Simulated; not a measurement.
# AlBe (doublet): PBE, r2SCAN, PBE0, B3LYP, r2SCANh, BHLYP over vertical spin and charge gaps, aug-cc-pVDZ

Aim: run AlBe (doublet) with these functionals over vertical spin and charge gaps, and hold them against the top wave-function level at the same points.

Computed with an electronic-structure code, Gaussian basis. Level: aug-cc-pVDZ, all electrons in the functionals.

To be run: PBE, r2SCAN, PBE0, B3LYP, r2SCANh, BHLYP, at charge 0, doublet; charge -1, singlet; charge -1, triplet; charge 0, quartet; charge 1, singlet; charge 1, triplet (not every functional at every point).

28 further runs of the same task are left out: 5 for a known fault of the program, 11 that didn't finish, 12 set aside as unsound or not needed. Runs told in other sessions of the task aren't counted.

### 1 The system

The geometry is a PBE0/def2-TZVP stationary point (not a proven minimum).

2 atoms, charge 0, spin multiplicity 2.

Atoms are counted from 1 here; the program's logs count them from 0.

No contacts short enough for the rule that draws bonds.

No dispersion term is added. B3LYP takes the VWN-RPA correlation.

The geometry shown and the zero of energy belong to the point charge 0, doublet. The yardstick, FCI, and other wave-function levels (R restricted, U unrestricted, valence and pair active spaces) come from earlier runs.

### 2 PBE, charge 0, doublet

File in.yaml:

```yaml
crystal:
  periodic: [false, false, false]
  atoms:
    - {symbol: Al, position_ang: [0.000000, 0.000000, 0.000000]}
    - {symbol: Be, position_ang: [0.000000, 0.000000, 2.412500]}
basis:
  gaussian: {orbitals: aug-cc-pVDZ}
magnetization: {spin_polarized: true, initial_magnetization: 1}
hamiltonian: {xc: {name: PBE}}
output: {orbitals: {seedname: orbitals}}
```

Launch:

```bash
$ dft run in.yaml --threads 1 --pin off --events-out ev --progress --plain --max-ram 2393MiB
```

The log of the run, shortened:

```text
Functional definition: PBE
  name "PBE"
  cite "Perdew, Burke & Ernzerhof, Phys. Rev. Lett. 77, 3865 (1996) doi:10.1103/PhysRevLett.77.3865"
  parent pbe
[...]
485 factors; their error is unknown
[...]
mean field -6990.20315735 eV, -256.8852279026 hartree, gradient 7.8e-6 eV, S^2 0.755539; 9 other end points of the search recorded, 0 dependent functions left out
reference -6990.20322367 eV, -256.8852303400 hartree; 9, 8 occupied and 41, 42 virtual orbitals, 485 factors
Total energy: -6990.20322367 eV, -256.8852303400 hartree
```

It took 4.1 s on 1 thread of Arm Neoverse V2, shared host.

From the report: ⟨S²⟩ of the determinant 0.756 (pure doublet: 0.75).

### 3 PBE, charge -1, singlet

Edit in.yaml of step 2 so:

```diff
@@ -7,3 +7,4 @@
   gaussian: {orbitals: aug-cc-pVDZ}
-magnetization: {spin_polarized: true, initial_magnetization: 1}
+total_charge: -1
+magnetization: {spin_polarized: true, initial_magnetization: 0}
 hamiltonian: {xc: {name: PBE}}
```

Same command.

The log of the run, shortened:

```text
Functional definition: PBE
  name "PBE"
  cite "Perdew, Burke & Ernzerhof, Phys. Rev. Lett. 77, 3865 (1996) doi:10.1103/PhysRevLett.77.3865"
  parent pbe
[...]
485 factors; their error is unknown
[...]
mean field -6991.28964274 eV, -256.9251555044 hartree, gradient 3.1e-6 eV, S^2 1.010139; 14 other end points of the search recorded, 0 dependent functions left out
reference -6991.28968122 eV, -256.9251569186 hartree; 9, 9 occupied and 41, 41 virtual orbitals, 485 factors
Total energy: -6991.28968122 eV, -256.9251569186 hartree
```

Wall time 12 s (1 thread of Arm Neoverse V2, shared host).

From the report: ⟨S²⟩ of the determinant 1.010 (pure singlet: 0.00). The determinant of PBE (⟨S²⟩ 1.01) is far from a pure spin state, so its energy mixes those of several spin states; that is harmless only where they are near-degenerate.

From charge 0, doublet: -1.086 eV.

### 4 PBE, charge -1, triplet

Edit in.yaml of step 3 so:

```diff
@@ -8,3 +8,3 @@
 total_charge: -1
-magnetization: {spin_polarized: true, initial_magnetization: 0}
+magnetization: {spin_polarized: true, initial_magnetization: 2}
 hamiltonian: {xc: {name: PBE}}
```

The command is unchanged.

The log of the run, shortened:

```text
Functional definition: PBE
  name "PBE"
  cite "Perdew, Burke & Ernzerhof, Phys. Rev. Lett. 77, 3865 (1996) doi:10.1103/PhysRevLett.77.3865"
  parent pbe
[...]
485 factors; their error is unknown
[...]
mean field -6991.42072772 eV, -256.9299727884 hartree, gradient 5.2e-6 eV, S^2 2.018979; 11 other end points of the search recorded, 0 dependent functions left out
reference -6991.42077083 eV, -256.9299743729 hartree; 10, 8 occupied and 40, 42 virtual orbitals, 485 factors
Total energy: -6991.42077083 eV, -256.9299743729 hartree
```

Wall time 4.9 s (1 thread of Arm Neoverse V2, shared host).

From the report: ⟨S²⟩ of the determinant 2.019 (pure triplet: 2.00).

From charge 0, doublet: -1.218 eV.

### 5 PBE, charge 0, quartet

Edit in.yaml of step 4 so:

```diff
@@ -7,4 +7,3 @@
   gaussian: {orbitals: aug-cc-pVDZ}
-total_charge: -1
-magnetization: {spin_polarized: true, initial_magnetization: 2}
+magnetization: {spin_polarized: true, initial_magnetization: 3}
 hamiltonian: {xc: {name: PBE}}
```

Same command.

The log of the run, shortened:

```text
Functional definition: PBE
  name "PBE"
  cite "Perdew, Burke & Ernzerhof, Phys. Rev. Lett. 77, 3865 (1996) doi:10.1103/PhysRevLett.77.3865"
  parent pbe
[...]
485 factors; their error is unknown
[...]
mean field -6989.12787452 eV, -256.8457119876 hartree, gradient 6.6e-6 eV, S^2 3.757624; 9 other end points of the search recorded, 0 dependent functions left out
reference -6989.12795435 eV, -256.8457149212 hartree; 10, 7 occupied and 40, 43 virtual orbitals, 485 factors
Total energy: -6989.12795435 eV, -256.8457149212 hartree
```

It took 6 s on 1 thread of Arm Neoverse V2, shared host.

From the report: ⟨S²⟩ of the determinant 3.758 (pure quartet: 3.75).

From charge 0, doublet: +1.075 eV.

### 6 PBE, charge 1, singlet

Edit in.yaml of step 5 so:

```diff
@@ -7,3 +7,4 @@
   gaussian: {orbitals: aug-cc-pVDZ}
-magnetization: {spin_polarized: true, initial_magnetization: 3}
+total_charge: 1
+magnetization: {spin_polarized: true, initial_magnetization: 0}
 hamiltonian: {xc: {name: PBE}}
```

The command is unchanged.

The log of the run, shortened:

```text
Functional definition: PBE
  name "PBE"
  cite "Perdew, Burke & Ernzerhof, Phys. Rev. Lett. 77, 3865 (1996) doi:10.1103/PhysRevLett.77.3865"
  parent pbe
[...]
485 factors; their error is unknown
[...]
mean field -6983.87505771 eV, -256.6526745303 hartree, gradient 3.0e-6 eV, S^2 0.000000; 2 other end points of the search recorded, 0 dependent functions left out
reference -6983.87509536 eV, -256.6526759138 hartree; 8, 8 occupied and 42, 42 virtual orbitals, 485 factors
Total energy: -6983.87509536 eV, -256.6526759138 hartree
```

It took 1.9 s on 1 thread of Arm Neoverse V2, shared host.

From the report: ⟨S²⟩ of the determinant 0.000 (pure singlet: 0.00).

From charge 0, doublet: +6.328 eV.

### 7 PBE, charge 1, triplet

Edit in.yaml of step 6 so:

```diff
@@ -8,3 +8,3 @@
 total_charge: 1
-magnetization: {spin_polarized: true, initial_magnetization: 0}
+magnetization: {spin_polarized: true, initial_magnetization: 2}
 hamiltonian: {xc: {name: PBE}}
```

The command is unchanged.

The log of the run, shortened:

```text
Functional definition: PBE
  name "PBE"
  cite "Perdew, Burke & Ernzerhof, Phys. Rev. Lett. 77, 3865 (1996) doi:10.1103/PhysRevLett.77.3865"
  parent pbe
[...]
485 factors; their error is unknown
[...]
mean field -6982.53184691 eV, -256.6033124437 hartree, gradient 5.4e-6 eV, S^2 2.008959; 11 other end points of the search recorded, 0 dependent functions left out
reference -6982.53189043 eV, -256.6033140431 hartree; 9, 7 occupied and 41, 43 virtual orbitals, 485 factors
Total energy: -6982.53189043 eV, -256.6033140431 hartree
```

It took 4.4 s on 1 thread of Arm Neoverse V2, shared host.

From the report: ⟨S²⟩ of the determinant 2.009 (pure triplet: 2.00).

From charge 0, doublet: +7.671 eV.

### 8 r2SCAN, charge 0, doublet

File in.yaml:

```yaml
crystal:
  periodic: [false, false, false]
  atoms:
    - {symbol: Al, position_ang: [0.000000, 0.000000, 0.000000]}
    - {symbol: Be, position_ang: [0.000000, 0.000000, 2.412500]}
basis:
  gaussian: {orbitals: aug-cc-pVDZ}
magnetization: {spin_polarized: true, initial_magnetization: 1}
hamiltonian: {xc: {name: r2SCAN}}
output: {forces: true}
```

Launched as before.

The log of the run, shortened:

```text
Functional definition: r2SCAN
  name "r2SCAN"
  cite "Furness, Kaplan, Ning, Perdew & Sun, J. Phys. Chem. Lett. 11, 8208 (2020) doi:10.1021/acs.jpclett.0c02405"
  cite "Furness, Kaplan, Ning, Perdew & Sun, J. Phys. Chem. Lett. 11, 9248 (2020) doi:10.1021/acs.jpclett.0c03077"
  parent r2scan
[...]
485 factors; their error is unknown
[...]
mean field -6993.56817752 eV, -257.0088901133 hartree, gradient 7.9e-6 eV, S^2 0.999679; 9 other end points of the search recorded, 0 dependent functions left out
[...]
reference -6993.56820482 eV, -257.0088911163 hartree; 9, 8 occupied and 41, 42 virtual orbitals, 485 factors
Total energy: -6993.56820482 eV, -257.0088911163 hartree
Atom 0 at     0.000000     0.000000     0.000000 Å, force    -0.000000     0.000000     0.072554 eV/Å
Atom 1 at     0.000000     0.000000     2.412500 Å, force    -0.000000     0.000000    -0.072554 eV/Å
Dipole moment:     0.000000    -0.000000     0.036667 e Å
```

Run time: 15 s. Hardware: 1 thread of Arm Neoverse V2, shared host.

From the report: ⟨S²⟩ of the determinant 1.000 (pure doublet: 0.75).

### 9 r2SCAN, charge -1, singlet

Edit in.yaml of step 8 so:

```diff
@@ -7,4 +7,4 @@
   gaussian: {orbitals: aug-cc-pVDZ}
-magnetization: {spin_polarized: true, initial_magnetization: 1}
+total_charge: -1
+magnetization: {spin_polarized: true, initial_magnetization: 0}
 hamiltonian: {xc: {name: r2SCAN}}
-output: {forces: true}
```

Same command.

The log of the run, shortened:

```text
Functional definition: r2SCAN
  name "r2SCAN"
  cite "Furness, Kaplan, Ning, Perdew & Sun, J. Phys. Chem. Lett. 11, 8208 (2020) doi:10.1021/acs.jpclett.0c02405"
  cite "Furness, Kaplan, Ning, Perdew & Sun, J. Phys. Chem. Lett. 11, 9248 (2020) doi:10.1021/acs.jpclett.0c03077"
  parent r2scan
[...]
485 factors; their error is unknown
[...]
mean field -6994.76067513 eV, -257.0527135921 hartree, gradient 2.0e-6 eV, S^2 1.245802; 21 other end points of the search recorded, 0 dependent functions left out
reference -6994.76083458 eV, -257.0527194515 hartree; 9, 9 occupied and 41, 41 virtual orbitals, 485 factors
Total energy: -6994.76083458 eV, -257.0527194515 hartree
```

Run time: 32 s. Hardware: 1 thread of Arm Neoverse V2, shared host.

From the report: ⟨S²⟩ of the determinant 1.246 (pure singlet: 0.00). The determinant of r2SCAN (⟨S²⟩ 1.25) is far from a pure spin state, so its energy mixes those of several spin states; that is harmless only where they are near-degenerate.

From charge 0, doublet: -1.193 eV.

### 10 r2SCAN, charge -1, triplet

Edit in.yaml of step 9 so:

```diff
@@ -8,3 +8,3 @@
 total_charge: -1
-magnetization: {spin_polarized: true, initial_magnetization: 0}
+magnetization: {spin_polarized: true, initial_magnetization: 2}
 hamiltonian: {xc: {name: r2SCAN}}
```

Launched as before.

The log of the run, shortened:

```text
Functional definition: r2SCAN
  name "r2SCAN"
  cite "Furness, Kaplan, Ning, Perdew & Sun, J. Phys. Chem. Lett. 11, 8208 (2020) doi:10.1021/acs.jpclett.0c02405"
  cite "Furness, Kaplan, Ning, Perdew & Sun, J. Phys. Chem. Lett. 11, 9248 (2020) doi:10.1021/acs.jpclett.0c03077"
  parent r2scan
[...]
485 factors; their error is unknown
[...]
mean field -6994.85104966 eV, -257.0560347948 hartree, gradient 1.2e-5 eV, S^2 2.220810; 13 other end points of the search recorded, 0 dependent functions left out
reference -6994.85116978 eV, -257.0560392089 hartree; 10, 8 occupied and 40, 42 virtual orbitals, 485 factors
Total energy: -6994.85116978 eV, -257.0560392089 hartree
```

It took 23 s on 1 thread of Arm Neoverse V2, shared host.

From the report: ⟨S²⟩ of the determinant 2.221 (pure triplet: 2.00).

From charge 0, doublet: -1.283 eV.

### 11 r2SCAN, charge 0, quartet

Edit in.yaml of step 10 so:

```diff
@@ -7,4 +7,3 @@
   gaussian: {orbitals: aug-cc-pVDZ}
-total_charge: -1
-magnetization: {spin_polarized: true, initial_magnetization: 2}
+magnetization: {spin_polarized: true, initial_magnetization: 3}
 hamiltonian: {xc: {name: r2SCAN}}
```

Same command.

The log of the run, shortened:

```text
Functional definition: r2SCAN
  name "r2SCAN"
  cite "Furness, Kaplan, Ning, Perdew & Sun, J. Phys. Chem. Lett. 11, 8208 (2020) doi:10.1021/acs.jpclett.0c02405"
  cite "Furness, Kaplan, Ning, Perdew & Sun, J. Phys. Chem. Lett. 11, 9248 (2020) doi:10.1021/acs.jpclett.0c03077"
  parent r2scan
[...]
485 factors; their error is unknown
[...]
mean field -6992.70609394 eV, -256.9772091257 hartree, gradient 2.9e-6 eV, S^2 3.770754; 10 other end points of the search recorded, 0 dependent functions left out
reference -6992.70612328 eV, -256.9772102041 hartree; 10, 7 occupied and 40, 43 virtual orbitals, 485 factors
Total energy: -6992.70612328 eV, -256.9772102041 hartree
```

Run time: 14 s. Hardware: 1 thread of Arm Neoverse V2, shared host.

From the report: ⟨S²⟩ of the determinant 3.771 (pure quartet: 3.75).

From charge 0, doublet: +0.862 eV.

### 12 r2SCAN, charge 1, singlet

Edit in.yaml of step 11 so:

```diff
@@ -7,3 +7,5 @@
   gaussian: {orbitals: aug-cc-pVDZ}
-magnetization: {spin_polarized: true, initial_magnetization: 3}
+total_charge: 1
+magnetization: {spin_polarized: true, initial_magnetization: 0}
 hamiltonian: {xc: {name: r2SCAN}}
+output: {forces: true}
```

Same command.

The log of the run, shortened:

```text
Functional definition: r2SCAN
  name "r2SCAN"
  cite "Furness, Kaplan, Ning, Perdew & Sun, J. Phys. Chem. Lett. 11, 8208 (2020) doi:10.1021/acs.jpclett.0c02405"
  cite "Furness, Kaplan, Ning, Perdew & Sun, J. Phys. Chem. Lett. 11, 9248 (2020) doi:10.1021/acs.jpclett.0c03077"
  parent r2scan
[...]
485 factors; their error is unknown
[...]
mean field -6987.16906766 eV, -256.7737271633 hartree, gradient 4.0e-6 eV, S^2 0.229129; 4 other end points of the search recorded, 0 dependent functions left out
[...]
reference -6987.16908341 eV, -256.7737277419 hartree; 8, 8 occupied and 42, 42 virtual orbitals, 485 factors
Total energy: -6987.16908341 eV, -256.7737277419 hartree
Atom 0 at     0.000000     0.000000     0.000000 Å, force     0.000000     0.000000    -1.267559 eV/Å
Atom 1 at     0.000000     0.000000     2.412500 Å, force     0.000000    -0.000000     1.267559 eV/Å
Dipole moment:     0.000000    -0.000000     0.536205 e Å
```

Wall time 8.5 s (1 thread of Arm Neoverse V2, shared host).

From the report: ⟨S²⟩ of the determinant 0.229 (pure singlet: 0.00).

From charge 0, doublet: +6.399 eV.

### 13 r2SCAN, charge 1, triplet

Edit in.yaml of step 12 so:

```diff
@@ -8,3 +8,3 @@
 total_charge: 1
-magnetization: {spin_polarized: true, initial_magnetization: 0}
+magnetization: {spin_polarized: true, initial_magnetization: 2}
 hamiltonian: {xc: {name: r2SCAN}}
```

Launched as before.

The log of the run, shortened:

```text
Functional definition: r2SCAN
  name "r2SCAN"
  cite "Furness, Kaplan, Ning, Perdew & Sun, J. Phys. Chem. Lett. 11, 8208 (2020) doi:10.1021/acs.jpclett.0c02405"
  cite "Furness, Kaplan, Ning, Perdew & Sun, J. Phys. Chem. Lett. 11, 9248 (2020) doi:10.1021/acs.jpclett.0c03077"
  parent r2scan
[...]
485 factors; their error is unknown
[...]
mean field -6986.05514862 eV, -256.7327913936 hartree, gradient 1.5e-7 eV, S^2 2.024289; 9 other end points of the search recorded, 0 dependent functions left out
[...]
reference -6986.05516758 eV, -256.7327920903 hartree; 9, 7 occupied and 41, 43 virtual orbitals, 485 factors
Total energy: -6986.05516758 eV, -256.7327920903 hartree
Atom 0 at     0.000000     0.000000     0.000000 Å, force     0.000000     0.000000     0.253590 eV/Å
Atom 1 at     0.000000     0.000000     2.412500 Å, force    -0.000000    -0.000000    -0.253590 eV/Å
Dipole moment:     0.000000    -0.209845     0.433972 e Å
```

Wall time 15 s (1 thread of Arm Neoverse V2, shared host).

From the report: ⟨S²⟩ of the determinant 2.024 (pure triplet: 2.00).

From charge 0, doublet: +7.513 eV.

(Part 1 of 3 ends here.)
